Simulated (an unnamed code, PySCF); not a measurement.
**Zinc-blende AlAs, bulk modulus**

Reference value: 75 GPa (measured, 0 K value with the zero-point phonon effect removed; as tabulated in Mejia-Rodriguez and Trickey (2018), arXiv:1807.09216).

| level (code) | value (GPa) | cell (Å³/atom) | error (%) |
|---|---|---|---|
| PBE (unnamed code) | 67.1 | 23.50 | -10.5 |
| PBE-D3(BJ) (unnamed code) | 73.0 | 22.72 | -2.7 |
| HSE06 (unnamed code) | 75.8 | 22.93 | +1.1 |
| Hartree–Fock (PySCF) | 81.0 ± 2 | 23.37 | +8.0 |
| MP2 (PySCF) | 82.1 ± 2 | 22.19 | +9.5 |

Nearest, and too close to rank with a margin of 5.0 % picked here for doubts on the reference and the settings: HSE06 (+1.1 %), PBE-D3(BJ) (-2.7 %). Farthest in the table: PBE (-10.5 %). Within 10 %: PBE-D3(BJ), HSE06, Hartree–Fock, MP2. The lowest first-principles rung that does so: DFT without exact exchange (PBE-D3(BJ)).

A ± on a computed value is a rough bar: the spread of its extrapolation, a floor set from checks against published values, or a statistical error. Each level is taken at its own relaxed cell. Cutoffs and k meshes differ between the levels. The unnamed code's density-functional and Hartree–Fock values are scalar-relativistic unless marked +SOC, with PAW data made under PBE.

Differences are worked out from the printed values.

The unnamed code is an electronic-structure program.
